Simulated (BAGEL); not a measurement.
**B3LYP/6-31G(d) (density fitting with qzvpp-jkfit, spherical functions) run of N2O (nitrous oxide)**

What is the energy change on altering one bond length of N2O (nitrous oxide) at B3LYP/6-31G* (density fitting with qzvpp-jkfit, spherical functions)? 

Program for the calculation: BAGEL 1.2.2.

**Measured values to compare with.**

NIST CCCBDB quotes, for the gas: dipole moment 0.17 D.

The results are compared with them further down.

## (1) The structure to begin with

N2O: 3 atoms, total charge 0, spin state singlet. As SMILES, `N#[N+][O-]`. Geometry: relaxed at PBE0-D4/def2-TZVP.

Bond lengths: N1–N2 1.118 Å, N2–O3 1.174 Å. Angles: N1–N2–O3 180.0°.

## (2) The energy at B3LYP/6-31G(d) (density fitting with qzvpp-jkfit, spherical functions)

Contents of calc.json:

```json
{ "bagel": [

{
  "title": "molecule",
  "basis": "6-31gs.json",
  "df_basis": "qzvpp-jkfit",
  "angstrom": "true",
  "geometry": [
    { "atom": "N", "xyz": [      -0.511700,       1.001300,      -0.167900 ] },
    { "atom": "N", "xyz": [      -0.008400,       0.016500,      -0.002800 ] },
    { "atom": "O", "xyz": [       0.520100,      -1.017800,       0.170700 ] }
  ]
},

{ "title": "ks", "xc_func": "b3lyp" },

{ "title": "print", "file": "orbitals.molden", "orbitals": "true" }

]}
```

The basis set 6-31G* is read from a file made from the Basis Set Exchange's data (not shown).

Run with:

```bash
$ BAGEL_NUM_THREADS=1 BAGEL calc.json > calc.out
```

What it wrote:

```text
* using 1 threads per process

  ===============================================================
  ===============================================================

  *** Geometry ***

  { "atom" : "N", "xyz" : [     -0.966973,      1.892183,     -0.317285 ] },
  { "atom" : "N", "xyz" : [     -0.015874,      0.031180,     -0.005291 ] },
  { "atom" : "O", "xyz" : [      0.982847,     -1.923363,      0.322576 ] },

  Number of auxiliary basis functions:      231

  Since a DF basis is specified, we compute 2- and 3-index integrals:
    o Being stored without compression. Storage requirement is 0.003 GB

  Number of basis functions:       42
  Number of electrons      :       22

    * METHOD: MOLECULE                             0.04

  *** Kohn-Sham DFT ***

    * Removing 3874 points whose weight is below 1.00e-10
    * Grid points: 40844

  === Nuclear Repulsion ===
    61.3478617300

       - DIIS with orbital gradients will be used.

  === KS iteration (b3lyp / 6-31gs.json) ===
      0       -165.38102444          0.22025522           0.06
      1       -141.05902446          0.27402801           0.05
      2       -158.98369437          0.30174206           0.05
      3       -175.14298232          0.20355427           0.05
      4       -178.09558372          0.18766409           0.05
      5       -178.39573455          0.18828312           0.05
      6       -178.43617862          0.18753322           0.05
      7       -152.56203750          0.33236869           0.05
      8       -181.77486200          0.14526198           0.05
      9       -184.61501326          0.02041051           0.05
     10       -184.54472682          0.03065987           0.05
     11       -184.62829728          0.01500582           0.05
     12       -184.65490288          0.00089836           0.05
     13       -184.65497328          0.00060939           0.06
     14       -184.65501563          0.00006614           0.05
     15       -184.65501606          0.00001365           0.05
     16       -184.65501608          0.00000466           0.05
     17       -184.65501608          0.00000031           0.05
     18       -184.65501608          0.00000007           0.05
     19       -184.65501608          0.00000014           0.05
     20       -184.65501608          0.00000001           0.05
     21       -184.65501608          0.00000000           0.05
    * SCF iteration converged.

    * Permanent dipole moment:
           (   -0.006988,     0.013618,    -0.002255) a.u.

    * METHOD: KS                                   1.19

    * METHOD: PRINT                                0.01

  ===============================================================
```

Wall time 1.4 s (1 thread of Arm Neoverse V1, shared host).

## (3) The distorted shape at the same level

Contents of calc.json:

```json
{ "bagel" : [

{
  "title" : "molecule",
  "basis" : "6-31gs.json",
  "df_basis" : "qzvpp-jkfit",
  "angstrom" : true,
  "geometry" : [
    { "atom" : "N", "xyz" : [      -1.145919,       2.242498,      -0.376106 ] },
    { "atom" : "N", "xyz" : [      -0.642619,       1.257698,      -0.211006 ] },
    { "atom" : "O", "xyz" : [       0.520100,      -1.017800,       0.170700 ] }
  ]
},

{
  "title" : "ks",
  "xc_func" : "b3lyp"
},

{
  "title" : "print",
  "file" : "orbitals.molden",
  "orbitals" : true
}

]}
```

The basis set 6-31G* is read from a file made from the Basis Set Exchange's data (not shown).

Run with:

```bash
$ BAGEL_NUM_THREADS=1 BAGEL calc.json > calc.out
```

What it wrote:

```text
* using 1 threads per process

  ===============================================================
  ===============================================================

  *** Geometry ***

  { "atom" : "N", "xyz" : [     -2.165473,      4.237707,     -0.710737 ] },
  { "atom" : "N", "xyz" : [     -1.214374,      2.376705,     -0.398744 ] },
  { "atom" : "O", "xyz" : [      0.982847,     -1.923363,      0.322576 ] },

  Number of auxiliary basis functions:      231

  Since a DF basis is specified, we compute 2- and 3-index integrals:
    o Being stored without compression. Storage requirement is 0.003 GB

  Number of basis functions:       42
  Number of electrons      :       22

    * METHOD: MOLECULE                             0.04

  *** Kohn-Sham DFT ***

    * Removing 2813 points whose weight is below 1.00e-10
    * Grid points: 41905

  === Nuclear Repulsion ===
    42.6631025174

       - DIIS with orbital gradients will be used.

  === KS iteration (b3lyp / 6-31gs.json) ===
      0       -161.88820886          0.17642193           0.07
      1       -135.19900505          0.14501874           0.05
      2       -152.10370379          0.17906094           0.05
      3       -161.54900570          0.15568377           0.05
      4       -159.98224663          0.17490391           0.05
      5       -173.81439878          0.13525042           0.06
      6       -173.95991328          0.12987051           0.05
      7       -137.04168278          0.11004407           0.05
      8       -158.74362587          0.17534940           0.05
      9       -157.54168768          0.17713920           0.05
     10       -156.82193693          0.17817178           0.05
     11       -156.40604779          0.17999678           0.05
     12       -157.07905645          0.17957553           0.05
     13       -131.66679385          0.18182123           0.05
     14       -175.60655160          0.10848961           0.05
     15       -184.22802015          0.04423789           0.05
     16       -175.27999826          0.10217291           0.05
     17       -175.96831970          0.09550544           0.06
     18       -184.19449242          0.05226507           0.05
     19       -184.36114880          0.02774572           0.05
     20       -184.46691378          0.00834889           0.05
     21       -184.47554297          0.00630833           0.05
     22       -184.48038345          0.00417936           0.05
     23       -184.48502014          0.00071416           0.05
     24       -184.48515221          0.00028272           0.05
     25       -184.48516366          0.00007137           0.05
     26       -184.48516399          0.00005243           0.05
     27       -184.48516429          0.00000426           0.05
     28       -184.48516431          0.00000168           0.06
     29       -184.48516431          0.00000148           0.05
     30       -184.48516433          0.00000125           0.05
     31       -184.48516436          0.00000067           0.05
     32       -184.48516437          0.00000018           0.05
     33       -184.48516437          0.00000007           0.05
     34       -184.48516437          0.00000001           0.06
     35       -184.48516437          0.00000000           0.05
    * SCF iteration converged.

    * Permanent dipole moment:
           (    0.134755,    -0.263712,     0.044233) a.u.

    * METHOD: KS                                   1.91

    * METHOD: PRINT                                0.01

  ===============================================================
```

It took 2.1 s on 1 thread of Arm Neoverse V1, shared host.

## (4) Summary of results

Level: B3LYP/6-31G* (density fitting with qzvpp-jkfit, spherical functions).

| quantity | value |
| --- | --- |
| first shape: total energy | -184.65502 Eh |
| first shape: dipole moment | 0.04 D |
| first shape: HOMO energy | -9.30 eV |
| first shape: LUMO energy | -0.21 eV |
| first shape: HOMO–LUMO gap | 9.10 eV |
| distorted shape: total energy | -184.48516 Eh |
| distorted shape: dipole moment | 0.76 D |
| distorted shape: HOMO energy | -9.10 eV |
| distorted shape: LUMO energy | -6.78 eV |
| distorted shape: HOMO–LUMO gap | 2.31 eV |
| energy change with the N2–O3 bond stretched from 1.174 to 2.584 Å | 4.622 eV |

**Reading.** One bond (distorted shape) is far stretched, which a spin-restricted single reference describes badly; a broken-symmetry solution may lie lower. With the N2–O3 bond stretched from 1.174 to 2.584 Å the energy rises by 4.62 eV (107 kcal/mol). The first shape isn't relaxed at this level, so the change isn't measured from a minimum. A restricted reference can't describe the breaking bond well at this length. Experiment gives 0.17 D for the dipole moment (NIST CCCBDB), so the computed value is 0.13 D (77 %) too low.
